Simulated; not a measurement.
# How well does each level of theory give the band gap of rock-salt KI?

Reference value: 6.1 eV (measured, temperature not stated, not corrected to a static lattice, sources range from 6.10 to 6.17; as tabulated in Aguado et al. (1998), arXiv:cond-mat/9809176).

Question: Which of these levels comes closest to the reference?
A. LDA+SOC
B. G0W0@PBE+SOC
C. PBE+SOC
D. r²SCAN+SOC

Answer: B, G0W0@PBE+SOC

| level (code) | value (eV) | difference (eV) |
|---|---|---|
| LDA+SOC | 3.28 (direct) | -2.82 |
| PBE+SOC | 3.65 (direct) | -2.45 |
| r²SCAN+SOC | 4.30 (direct) | -1.80 |
| G0W0@PBE+SOC | 5.81 ± 0.002 | -0.29 |

Of these levels G0W0@PBE+SOC (-0.29 eV) comes nearest. LDA+SOC (-2.82 eV) lies farthest from it. Of these only G0W0@PBE+SOC lands within 1 eV.

Density-functional values are differences of (generalised) Kohn–Sham levels of a static lattice; semilocal ones lie below quasiparticle gaps as a rule. Measured values hold zero-point and thermal shifts unless a correction is named.  A ± on a computed value is a rough bar: the spread of its extrapolation, a floor set from checks against published values, or a statistical error. Values are at the measured cell. Cutoffs differ between the levels. The program's density-functional and Hartree–Fock values are scalar-relativistic unless marked +SOC, with PAW data made under PBE.

Differences are worked out from the printed values.
